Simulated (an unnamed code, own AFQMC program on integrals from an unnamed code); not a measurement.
# AlNH+ (singlet): AFQMC on the coupled-cluster ladder, cc-pVQZ

How near does AFQMC come to the top of the ladder for AlNH+ (singlet)?


Plan: CCSD(T) on RHF; PBE (unrestricted); CCSDT(Q) on RHF; r2SCAN (unrestricted); CCSD(T) on RHF; PBE0 (unrestricted); B3LYP (unrestricted); wB97M-V (unrestricted); B2PLYP (unrestricted); Phaseless AFQMC, single-determinant trial on RHF; UHF; CCSD(T) on UHF; CCSDT(Q) on UHF; Phaseless AFQMC, CISD trial on UHF; Phaseless AFQMC, single-determinant trial on UHF; Free-projection AFQMC, CISD trial on UHF.

6 further runs of the same task are left out: 6 that didn't finish.

**1. The geometry**

The geometry is a PBE0/def2-TZVP stationary point (not a proven minimum) of the parent state, kept for this charge and spin.

3 atoms, charge 1, spin multiplicity 1.

Atoms are counted from 1 here; the program's logs count them from 0.

Bond lengths: Al1–N2 1.733 Å, Al1–H3 1.580 Å. Angles: N2–Al1–H3 180.0°.

**2. CCSD(T) on RHF**

in.yaml reads:

```yaml
crystal:
  periodic: [false, false, false]
  atoms:
    - {symbol: Al, position_ang: [0.000000, 0.000000, 0.050833]}
    - {symbol: N, position_ang: [0.000000, 0.000000, -1.681761]}
    - {symbol: H, position_ang: [0.000000, 0.000000, 1.630928]}
basis:
  gaussian: {orbitals: cc-pVQZ}
total_charge: 1
magnetization: {spin_polarized: false}
correlation: {method: ccsd_t, electrons: outside_noble_gas, hamiltonian_folder: ham}
```

On the command line:

```bash
dft run in.yaml --threads 1 --pin off --events-out ev --progress --plain --max-ram 16896MiB --backend cuda --devices 0, --max-vram 18GiB
```

The log of the run (excerpt; [...] marks lines left out):

```text
Functional definition: HF
  name "HF"
  cite "Fock, Z. Phys. 61, 126 (1930) doi:10.1007/BF01340294"
  parent pbe
[...]
864 factors; integrals over basis functions are off by at most 1.0e-3 eV
[...]
mean field -8068.85115332 eV, -296.5248106208 hartree, gradient 7.8e-7 eV, S^2 0.000000; 8 other end points of the search recorded, 0 dependent functions left out; unrestricted orbitals would lower it
[...]
determinant -8068.85115332 eV, -296.5248106208 hartree, with singles and doubles -8075.67250971 eV, -296.7754908445 hartree
determinant -8066.06714876 eV, -296.4225003401 hartree, with singles and doubles -8073.49581678 eV, -296.6954988548 hartree
unrestricted determinant -8070.70419717 eV, -296.5929087262 hartree, S^2 1.0116
6 core orbitals not correlated: weight in the atoms' cores, before any rotation towards them, 1.000 or more for the frozen orbitals, at most 0.000 for the correlated occupied ones
reference -8068.85115332 eV, -296.5248106208 hartree; 4, 4 occupied and 134, 134 virtual orbitals, 864 factors
second order -5.73934216 eV of doubles, -0.00000000 eV of singles
cycle   1  -6.58524105 eV  change   -5.3e-1 eV  update   2.7e-2
[...]
cycle  14  -6.62333379 eV  change    1.7e-6 eV  update   2.5e-6
perturbative correction -0.28749065 eV, -0.0105650865 hartree
Total energy: -8075.76197777 eV, -296.7787787348 hartree
```

Wall time 11 s (1 × NVIDIA H100 80GB HBM3 with 1 thread of AMD EPYC 7R13 (Zen 3), shared host); peak host memory 2.4 GiB.

From the report: correlation -6.9108 eV; T1 0.014; largest double amplitude 0.15.

This run also writes the integrals to the folder ham.

**3. PBE (unrestricted)**

in.yaml, as its differences from that of step 2:

```diff
@@ -9,3 +9,4 @@
 total_charge: 1
-magnetization: {spin_polarized: false}
-correlation: {method: ccsd_t, electrons: outside_noble_gas, hamiltonian_folder: ham}
+magnetization: {spin_polarized: true, initial_magnetization: 0}
+hamiltonian: {xc: {name: PBE}}
+output: {orbitals: {seedname: orbitals}}
```

On the command line:

```bash
dft run in.yaml --threads 1 --pin off --events-out ev --progress --plain --max-ram 5632MiB --backend cpu
```

The log of the run (excerpt; [...] marks lines left out):

```text
Functional definition: PBE
  name "PBE"
  cite "Perdew, Burke & Ernzerhof, Phys. Rev. Lett. 77, 3865 (1996) doi:10.1103/PhysRevLett.77.3865"
  parent pbe
[...]
541 factors; their error is unknown
[...]
a density is far from that of the atoms, so the factors are made again for it
864 factors; integrals over basis functions are off by at most 1.0e-3 eV
mean field -8085.64220546 eV, -297.1418704057 hartree, gradient 2.4e-5 eV, S^2 1.003809; 0 other end points of the search recorded, 0 dependent functions left out
reference -8085.64224079 eV, -297.1418717040 hartree; 10, 10 occupied and 134, 134 virtual orbitals, 864 factors
Total energy: -8085.64224079 eV, -297.1418717040 hartree
```

It took 18 s on 1 thread of AMD EPYC 7R13 (Zen 3), shared host; peak memory 2.4 GiB.

From the report: ⟨S²⟩ of the determinant 1.004 (pure singlet: 0.00). The determinant is far from a pure spin state, so its energy mixes those of several spin states (harmless only where they are near-degenerate, as at dissociation).

**4. CCSDT(Q) on RHF**

in.yaml, as its differences from that of step 3:

```diff
@@ -9,4 +9,3 @@
 total_charge: 1
-magnetization: {spin_polarized: true, initial_magnetization: 0}
-hamiltonian: {xc: {name: PBE}}
-output: {orbitals: {seedname: orbitals}}
+magnetization: {spin_polarized: false}
+correlation: {method: ccsdt_q, electrons: outside_noble_gas}
```

On the command line:

```bash
dft run in.yaml --threads 1 --pin off --events-out ev --progress --plain --max-ram 16896MiB --backend cuda --devices 0, --max-vram 18GiB
```

The log of the run (excerpt; [...] marks lines left out):

```text
Functional definition: HF
  name "HF"
  cite "Fock, Z. Phys. 61, 126 (1930) doi:10.1007/BF01340294"
  parent pbe
[...]
1672 factors; integrals over basis functions are off by at most 1.8e-7 eV
[...]
mean field -8068.85115379 eV, -296.5248106379 hartree, gradient 7.6e-7 eV, S^2 0.000000; 8 other end points of the search recorded, 0 dependent functions left out; unrestricted orbitals would lower it
[...]
determinant -8068.85115379 eV, -296.5248106379 hartree, with singles and doubles -8075.67252087 eV, -296.7754912547 hartree
determinant -8066.06714937 eV, -296.4225003626 hartree, with singles and doubles -8073.49582487 eV, -296.6954991518 hartree
unrestricted determinant -8070.70419764 eV, -296.5929087436 hartree, S^2 1.0116
6 core orbitals not correlated: weight in the atoms' cores, before any rotation towards them, 1.000 or more for the frozen orbitals, at most 0.000 for the correlated occupied ones
reference -8068.85115379 eV, -296.5248106379 hartree; 4, 4 occupied and 134, 134 virtual orbitals, 1672 factors
second order -5.73935426 eV of doubles, -0.00000000 eV of singles
cycle   1  -6.22309332 eV  change   -4.8e-1 eV  update   7.7e-2
[...]
cycle  37  -7.12243166 eV  change    3.3e-7 eV  update   1.3e-7
perturbative correction -0.08934152 eV, -0.0032832404 hartree
WARN: these amplitudes may be one of several solutions (largest doubles amplitude 0.69, level shift 0.00 eV)
Total energy: -8076.06292696 eV, -296.7898384139 hartree
```

Wall time 29 s (1 × NVIDIA H100 80GB HBM3 with 1 thread of AMD EPYC 7R13 (Zen 3), shared host); peak host memory 2.4 GiB.

From the report: correlation -7.2118 eV; T1 0.015; largest double amplitude 0.69. The report flags that the cluster equations may have other roots.

**5. r2SCAN (unrestricted)**

in.yaml, as its differences from that of step 4:

```diff
@@ -9,3 +9,3 @@
 total_charge: 1
-magnetization: {spin_polarized: false}
-correlation: {method: ccsdt_q, electrons: outside_noble_gas}
+magnetization: {spin_polarized: true, initial_magnetization: 0}
+hamiltonian: {xc: {name: r2SCAN}}
```

On the command line:

```bash
dft run in.yaml --threads 1 --pin off --events-out ev --progress --plain --max-ram 5632MiB --backend cpu
```

The log of the run (excerpt; [...] marks lines left out):

```text
Functional definition: r2SCAN
  name "r2SCAN"
  cite "Furness, Kaplan, Ning, Perdew & Sun, J. Phys. Chem. Lett. 11, 8208 (2020) doi:10.1021/acs.jpclett.0c02405"
  cite "Furness, Kaplan, Ning, Perdew & Sun, J. Phys. Chem. Lett. 11, 9248 (2020) doi:10.1021/acs.jpclett.0c03077"
  parent r2scan
[...]
541 factors; their error is unknown
[...]
mean field -8089.72561039 eV, -297.2919327689 hartree, gradient 1.1e-5 eV, S^2 1.007789; 9 other end points of the search recorded, 0 dependent functions left out
reference -8089.72562153 eV, -297.2919331784 hartree; 10, 10 occupied and 134, 134 virtual orbitals, 541 factors
Total energy: -8089.72562153 eV, -297.2919331784 hartree
```

It took 24 s on 1 thread of AMD EPYC 7R13 (Zen 3), shared host; peak memory 2.4 GiB.

From the report: ⟨S²⟩ of the determinant 1.008 (pure singlet: 0.00). The determinant is far from a pure spin state, so its energy mixes those of several spin states (harmless only where they are near-degenerate, as at dissociation).

**6. CCSD(T) on RHF**

in.yaml, as its differences from that of step 5:

```diff
@@ -7,5 +7,5 @@
 basis:
-  gaussian: {orbitals: cc-pVQZ}
+  gaussian: {orbitals: def2-TZVPP}
 total_charge: 1
-magnetization: {spin_polarized: true, initial_magnetization: 0}
-hamiltonian: {xc: {name: r2SCAN}}
+magnetization: {spin_polarized: false}
+correlation: {method: ccsd_t, electrons: outside_noble_gas}
```

On the command line:

```bash
dft run in.yaml --threads 1 --pin off --events-out ev --progress --plain --max-ram 16896MiB --backend cuda --devices 0, --max-vram 18GiB
```

The log of the run (excerpt; [...] marks lines left out):

```text
Functional definition: HF
  name "HF"
  cite "Fock, Z. Phys. 61, 126 (1930) doi:10.1007/BF01340294"
  parent pbe
[...]
524 factors; integrals over basis functions are off by at most 1.8e-3 eV
[...]
mean field -8068.64918810 eV, -296.5173885359 hartree, gradient 1.5e-6 eV, S^2 0.000000; 8 other end points of the search recorded, 0 dependent functions left out; unrestricted orbitals would lower it
[...]
determinant -8068.64918810 eV, -296.5173885359 hartree, with singles and doubles -8074.99805852 eV, -296.7507052205 hartree
determinant -8065.86672596 eV, -296.4151349383 hartree, with singles and doubles -8072.83665205 eV, -296.6712749976 hartree
unrestricted determinant -8070.49687747 eV, -296.5852898679 hartree, S^2 1.0108
6 core orbitals not correlated: weight in the atoms' cores, before any rotation towards them, 1.000 or more for the frozen orbitals, at most 0.000 for the correlated occupied ones
reference -8068.64918810 eV, -296.5173885359 hartree; 4, 4 occupied and 77, 77 virtual orbitals, 524 factors
second order -5.28243647 eV of doubles, -0.00000000 eV of singles
cycle   1  -6.21745545 eV  change   -3.0e-1 eV  update   2.4e-2
[...]
cycle  14  -6.25160436 eV  change    1.0e-6 eV  update   3.9e-6
perturbative correction -0.26241905 eV, -0.0096437223 hartree
Total energy: -8075.16321151 eV, -296.7567744809 hartree
```

Run time: 8.5 s. Hardware: 1 × NVIDIA H100 80GB HBM3 with 1 thread of AMD EPYC 7R13 (Zen 3), shared host; peak host memory 2.4 GiB.

From the report: correlation -6.5140 eV; T1 0.015; largest double amplitude 0.15.

**7. PBE0 (unrestricted)**

in.yaml reads:

```yaml
crystal:
  periodic: [false, false, false]
  atoms:
    - {symbol: Al, position_ang: [0.000000, 0.000000, 0.050833]}
    - {symbol: N, position_ang: [0.000000, 0.000000, -1.681761]}
    - {symbol: H, position_ang: [0.000000, 0.000000, 1.630928]}
basis:
  gaussian: {orbitals: cc-pVQZ}
total_charge: 1
magnetization: {spin_polarized: true, initial_magnetization: 0}
hamiltonian: {xc: {name: PBE0}}
output: {orbitals: {seedname: orbitals}}
```

On the command line:

```bash
dft run in.yaml --threads 1 --pin off --events-out ev --progress --plain --max-ram 5632MiB --backend cpu
```

The log of the run (excerpt; [...] marks lines left out):

```text
Functional definition: PBE0
  name "PBE0"
  cite "Adamo & Barone, J. Chem. Phys. 110, 6158 (1999) doi:10.1063/1.478522"
  cite "Perdew, Burke & Ernzerhof, Phys. Rev. Lett. 77, 3865 (1996) doi:10.1103/PhysRevLett.77.3865"
  parent pbe
[...]
571 factors; their error is unknown
[...]
mean field -8086.33983599 eV, -297.1675078547 hartree, gradient 9.1e-6 eV, S^2 1.005018; 9 other end points of the search recorded, 0 dependent functions left out
reference -8086.33986107 eV, -297.1675087762 hartree; 10, 10 occupied and 134, 134 virtual orbitals, 571 factors
Total energy: -8086.33986107 eV, -297.1675087762 hartree
```

Wall time 16 s (1 thread of AMD EPYC 7R13 (Zen 3), shared host); peak memory 2.4 GiB.

From the report: ⟨S²⟩ of the determinant 1.005 (pure singlet: 0.00). The determinant is far from a pure spin state, so its energy mixes those of several spin states (harmless only where they are near-degenerate, as at dissociation).

**8. B3LYP (unrestricted)**

in.yaml, as its differences from that of step 7:

```diff
@@ -10,3 +10,2 @@
 magnetization: {spin_polarized: true, initial_magnetization: 0}
-hamiltonian: {xc: {name: PBE0}}
-output: {orbitals: {seedname: orbitals}}
+hamiltonian: {xc: {name: B3LYP}}
```

Launched as before.

The log of the run (excerpt; [...] marks lines left out):

```text
Functional definition: B3LYP
  name "B3LYP"
  cite "Stephens, Devlin, Chabalowski & Frisch, J. Phys. Chem. 98, 11623 (1994) doi:10.1021/j100096a001"
  cite "Becke, Phys. Rev. A 38, 3098 (1988) doi:10.1103/PhysRevA.38.3098"
  cite "Lee, Yang & Parr, Phys. Rev. B 37, 785 (1988) doi:10.1103/PhysRevB.37.785"
  cite "Vosko, Wilk & Nusair, Can. J. Phys. 58, 1200 (1980) doi:10.1139/p80-159"
[...]
566 factors; their error is unknown
[...]
a density is far from that of the atoms, so the factors are made again for it
864 factors; integrals over basis functions are off by at most 1.0e-3 eV
mean field -8091.90137357 eV, -297.3718905910 hartree, gradient 1.2e-5 eV, S^2 1.003757; 0 other end points of the search recorded, 0 dependent functions left out
reference -8091.90156904 eV, -297.3718977745 hartree; 10, 10 occupied and 134, 134 virtual orbitals, 864 factors
Total energy: -8091.90156904 eV, -297.3718977745 hartree
```

Run time: 19 s. Hardware: 1 thread of AMD EPYC 7R13 (Zen 3), shared host; peak memory 2.4 GiB.

From the report: ⟨S²⟩ of the determinant 1.004 (pure singlet: 0.00). The determinant is far from a pure spin state, so its energy mixes those of several spin states (harmless only where they are near-degenerate, as at dissociation).

**9. wB97M-V (unrestricted)**

in.yaml, as its differences from that of step 8:

```diff
@@ -10,2 +10,3 @@
 magnetization: {spin_polarized: true, initial_magnetization: 0}
-hamiltonian: {xc: {name: B3LYP}}
+hamiltonian: {xc: {name: wB97M-V}}
+output: {orbitals: {seedname: orbitals}}
```

The command is unchanged.

The log of the run (excerpt; [...] marks lines left out):

```text
Functional definition: wB97M-V
  name "wB97M-V"
  cite "Mardirossian & Head-Gordon, J. Chem. Phys. 144, 214110 (2016) doi:10.1063/1.4952647"
  cite "Becke, J. Chem. Phys. 107, 8554 (1997) doi:10.1063/1.475007"
  cite "Vydrov & Van Voorhis, J. Chem. Phys. 133, 244103 (2010) doi:10.1063/1.3521275"
  # Of w^i u^j: cxij and so on, Table III.
[...]
  gx(w, u) = 1 - cx + cx01*u + cx10*w
  gss(w, u) = css00 + css04*u^4 + css10*w + css20*w^2 + css43*w^4*u^3
  gos(w, u) = cos00 + cos10*w + (cos20 + cos21*u)*w^2 + (cos60 + cos61*u)*w^6
[...]
      + integral(e_c_pw_mod_opposite_spin*gos(b97_w_opposite, b97_u_opposite)) + vv10(b, c)
548 factors; their error is unknown
155 factors; integrals over basis functions are off by at most 4.9e-5 eV
[...]
mean field -8090.20479625 eV, -297.3095425244 hartree, gradient 4.9e-5 eV, S^2 1.002157; 4 other end points of the search recorded, 0 dependent functions left out
reference -8090.20484048 eV, -297.3095441500 hartree; 10, 10 occupied and 134, 134 virtual orbitals, 548 factors
Total energy: -8090.20484048 eV, -297.3095441500 hartree
```

It took 24 s on 1 thread of AMD EPYC 7R13 (Zen 3), shared host; peak memory 2.4 GiB.

From the report: ⟨S²⟩ of the determinant 1.002 (pure singlet: 0.00). The determinant is far from a pure spin state, so its energy mixes those of several spin states (harmless only where they are near-degenerate, as at dissociation).

**10. B2PLYP (unrestricted)**

in.yaml, as its differences from that of step 9:

```diff
@@ -10,3 +10,3 @@
 magnetization: {spin_polarized: true, initial_magnetization: 0}
-hamiltonian: {xc: {name: wB97M-V}}
-output: {orbitals: {seedname: orbitals}}
+hamiltonian: {xc: {name: B2PLYP}}
+correlation: {electrons: outside_noble_gas}
```

Launched as before.

The log of the run (excerpt; [...] marks lines left out):

```text
Functional definition: B2PLYP
  name "B2PLYP"
  cite "Grimme, J. Chem. Phys. 124, 034108 (2006) doi:10.1063/1.2148954"
  cite "Becke, Phys. Rev. A 38, 3098 (1988) doi:10.1103/PhysRevA.38.3098"
  cite "Lee, Yang & Parr, Phys. Rev. B 37, 785 (1988) doi:10.1103/PhysRevB.37.785"
[...]
864 factors; integrals over basis functions are off by at most 1.0e-3 eV
[...]
mean field -8085.39299280 eV, -297.1327120092 hartree, gradient 2.0e-6 eV, S^2 1.006254; 5 other end points of the search recorded, 0 dependent functions left out
6 core orbitals not correlated: weight in the atoms' cores, before any rotation towards them, 1.000 or more for the frozen orbitals, at most 0.000 for the correlated occupied ones
reference -8085.39311425 eV, -297.1327164723 hartree; 4, 4 occupied and 134, 134 virtual orbitals, 864 factors
second order -6.30156093 eV of doubles, -0.00000000 eV of singles
Total energy: -8087.09453570 eV, -297.1952425573 hartree
```

Wall time 13 s (1 thread of AMD EPYC 7R13 (Zen 3), shared host); peak memory 2.4 GiB.

From the report: ⟨S²⟩ of the determinant 1.006 (pure singlet: 0.00). The determinant is far from a pure spin state, so its energy mixes those of several spin states (harmless only where they are near-degenerate, as at dissociation).

**11. Phaseless AFQMC, single-determinant trial on RHF**

It reads the integrals that the CCSD(T) run on this determinant wrote.

On the command line:

```bash
afqmc ham --method phaseless --trial hf --walkers 400 --populations 10 --least-time 40 --time-step 0.005 --steps-per-block 20 --equilibration-blocks 112 --max-blocks 4000 --target-error 0.0008500000000000001 --factor-cut 1e-05 --seed 2850 --taylor-order 6
```

The log of the run:

```text
orbitals 138  electrons 4 4  factors 864 of 864
reference energy -296.52481062 Eh
CCSD correlation -0.24340300 Eh in 18 cycles, weight of the determinant in the CISD state 0.8646
energy of the start -296.524811 Eh
 block  time / (1/Eh)  mean weight  energy / Eh
     1     0.100  1.0022  -296.598193
     2     0.200  1.0013  -296.636990
     3     0.300  1.0028  -296.665482
     4     0.400  1.0021  -296.686827
     5     0.500  1.0017  -296.700631
     6     0.600  1.0005  -296.721047
     7     0.700  0.9995  -296.733388
     8     0.800  0.9992  -296.737979
     9     0.900  1.0001  -296.746158
    10     1.000  1.0007  -296.752260
    28     2.800  0.9998  -296.769633
    55     5.500  0.9996  -296.782506
    82     8.200  0.9989  -296.783233
   109    10.900  1.0004  -296.775181
   136    13.600  1.0005  -296.795359
   163    16.300  0.9987  -296.773916
   190    19.000  1.0004  -296.800930
   217    21.700  0.9997  -296.775990
   244    24.400  1.0016  -296.771105
   271    27.100  1.0002  -296.832267
   298    29.800  0.9993  -296.815234
   325    32.500  1.0000  -296.783124
   352    35.200  1.0004  -296.766453
   379    37.900  1.0016  -296.794816
   406    40.600  1.0000  -296.827173
   433    43.300  1.0003  -296.779452
   460    46.000  0.9996  -296.798441
   487    48.700  1.0016  -296.782796
   514    51.400  0.9998  -296.783540
   541    54.100  1.0004  -296.789577
   568    56.800  1.0001  -296.770854
   595    59.500  0.9992  -296.774687
   622    62.200  0.9994  -296.776423
   649    64.900  1.0006  -296.780428
   676    67.600  0.9997  -296.792308
   703    70.300  0.9992  -296.765434
   730    73.000  0.9998  -296.803489
   757    75.700  0.9970  -296.783692
   784    78.400  0.9993  -296.781785
   811    81.100  0.9991  -296.795748
   838    83.800  1.0005  -296.791855
   865    86.500  1.0010  -296.783845
   892    89.200  0.9986  -296.784017
   919    91.900  0.9995  -296.765198
   946    94.600  1.0010  -296.779654
   973    97.300  0.9991  -296.770215
  1000   100.000  0.9997  -296.796822
  1027   102.700  0.9996  -296.773975
  1054   105.400  1.0002  -296.781324
  1081   108.100  1.0002  -296.788933
error from the spread of 10 populations
energy -296.787171 +/- 0.000836 Eh
```

Energy -8075.9903 ± 0.0227 eV. Caveats: constraint bias not in the error.

**12. UHF**

in.yaml, as its differences from that of step 10:

```diff
@@ -10,3 +10,3 @@
 magnetization: {spin_polarized: true, initial_magnetization: 0}
-hamiltonian: {xc: {name: B2PLYP}}
-correlation: {electrons: outside_noble_gas}
+hamiltonian: {xc: hf}
+output: {orbitals: {seedname: orbitals}}
```

On the command line:

```bash
dft run in.yaml --threads 1 --pin off --events-out ev --progress --plain --max-ram 16896MiB --backend cuda --devices 0, --max-vram 18GiB
```

The log of the run (excerpt; [...] marks lines left out):

```text
Functional definition: HF
  name "HF"
  cite "Fock, Z. Phys. 61, 126 (1930) doi:10.1007/BF01340294"
  parent pbe
[...]
664 factors; their error is unknown
[...]
mean field -8070.70384195 eV, -296.5928956721 hartree, gradient 9.5e-6 eV, S^2 1.011573; 7 other end points of the search recorded, 0 dependent functions left out
reference -8070.70384195 eV, -296.5928956721 hartree; 10, 10 occupied and 134, 134 virtual orbitals, 664 factors
Total energy: -8070.70384195 eV, -296.5928956721 hartree
```

It took 7 s on 1 × NVIDIA H100 80GB HBM3 with 1 thread of AMD EPYC 7R13 (Zen 3), shared host; peak host memory 2.4 GiB.

From the report: ⟨S²⟩ of the determinant 1.012 (pure singlet: 0.00). The determinant is far from a pure spin state, so its energy mixes those of several spin states (harmless only where they are near-degenerate, as at dissociation).

[end of part 1 of 2]
